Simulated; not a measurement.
**Zinc-blende CuI: how far can PBE be trusted?**

Programs: an electronic-structure code.

Question: For which of these properties of zinc-blende CuI does PBE miss the measurement, in which direction and by how much: lattice constant a, bulk modulus, band gap, high-frequency dielectric constant, zone-centre TO phonon frequency, zone-centre LO phonon frequency, formation enthalpy?

Answer: PBE is well off the measurement for the band gap (-2.13 eV, at least halved by HSE06); high-frequency dielectric constant (+32 %); zone-centre TO phonon frequency (-6.8 %, at least halved by r²SCAN); zone-centre LO phonon frequency (-7.4 %, at least halved by r²SCAN); formation enthalpy (+0.210 eV/atom, at least halved by HSE06).  In between, or not called against an uncorrected reference: lattice constant a (+0.43 %), bulk modulus (+6.6 %).

| property | PBE | LDA | r²SCAN | HSE06 | reference | PBE less reference |
|---|---|---|---|---|---|---|
| lattice parameter a (Å) | 6.079 | 5.862 | 6.023 | 6.094 | 6.053* | +0.43 % |
| bulk modulus B0 (GPa) | 39.0 | 56.8 | 43.8 | 36.7 | 36.6* | +6.6 % |
| cohesive energy (eV/atom) | 2.56 | 3.34 | 2.77 | 2.51 | 2.67 ± 0.03 | not scored |
| band gap (eV), at the measured cell, all with SOC | 0.99 (direct) | 0.79 | 1.49 | 2.42 | 3.12* (2.95–3.12) | -2.13 eV |
| high-frequency dielectric constant | 6.37 | 6.82 | 5.70 | – | 4.84* | +32 % |
| static dielectric constant | 8.07 | 7.71 | 7.05 | – | – | – |
| Born effective charge (magnitude) (e) | 1.11 | 0.96 | 1.04 | – | – | – |
| zone-centre TO phonon frequency (cm⁻¹) | 123 | 156 | 130 | 122 | 132 | -6.8 % |
| zone-centre LO phonon frequency (cm⁻¹) | 138 | 165 | 144 | – | 149 | -7.4 % |
| elastic constant C11 (GPa) | 50.9 | 71.1 | 55.9 | 48.0 | – | – |
| elastic constant C44 (GPa) | 21.7 | 26.8 | 22.8 | 20.3 | – | – |
| polycrystal shear modulus (GPa) | 15.2 | 18.6 | 15.8 | 14.3 | – | – |
| enthalpy of formation (eV/atom) | -0.142 | -0.109 | -0.192 | -0.387 | -0.352 ± 0.01* | +0.210 eV/atom |
| quasi-harmonic linear expansion coefficient at 300 K (×10⁻⁶/K) | 25.0 | 13.7 | – | – | – | – |

Where no measured value is used, PBE differs from r²SCAN by +14.5 % in the static dielectric constant; from r²SCAN by +6.7 % in the Born effective charge (magnitude); from HSE06 by +6.0 % in the elastic constant C11; from HSE06 by +6.9 % in the elastic constant C44; from HSE06 by +6.3 % in the Voigt–Reuss–Hill shear modulus; from LDA by +82 % in the quasi-harmonic linear expansion coefficient at 300 K.

A star marks values at room or unstated temperature without corrections; heat and zero-point motion as a rule enlarge cells and lower moduli and gaps.

Low-temperature values still hold zero-point motion unless their source removed it.

Called good within 2.0 % for the zone-centre TO phonon frequency, 2.0 % for the zone-centre LO phonon frequency.

Called well off beyond 0.55 eV for the band gap, 25 % for the high-frequency dielectric constant, 5.0 % for the zone-centre TO phonon frequency, 5.0 % for the zone-centre LO phonon frequency, 0.132 eV/atom for the formation enthalpy (bounds picked here from the quality of each reference); against an uncorrected reference the lattice constant a is called beyond 0.5 % where a correction would as a rule widen the miss, else beyond 3 %; against an uncorrected reference the bulk modulus is called beyond 10 % where a correction would as a rule widen the miss, else beyond 20 %.

Not scored: cohesive energy (spin–orbit coupling left out).

Brackets give the range of the sources taken for a reference, where it is wide.

Free atoms are spin-polarised, in the lowest state found; at levels without +SOC their spin–orbit coupling is left out.

Spin–orbit coupling is included in the band gaps only; it is left out of all other calculated values, and its size isn't shown.

Differences are worked out from the printed values.

The references are measured values: lattice constant a temperature unstated, bulk modulus temperature unstated, cohesive energy derived from tabulated measurements, band gap temperature unstated, high-frequency dielectric constant temperature unstated, zone-centre TO phonon frequency low temperature, zone-centre LO phonon frequency low temperature, formation enthalpy room temperature, unchecked.

Unless a row names a cell, each level is at its own relaxed cell.

Density-functional gaps are differences of (generalised) Kohn–Sham levels.

Caveats: exact exchange on metals is sensitive to the k mesh and can open a false gap (HSE06); the run warned that the count of filled bands differs between k points (HSE06). The program's density-functional and Hartree–Fock values are scalar-relativistic unless marked +SOC, with PAW data made under PBE.

References as tabulated in arXiv:2305.18931; Gopakumar et al. (2017), arXiv:1612.07068; Abedi et al. (2022), arXiv:2211.14644; Li et al. (2018), arXiv:1803.04771 and others. Worked out here from the CRC Handbook's enthalpies at 298 K, with a Debye model for the thermal and zero-point parts: CuI.
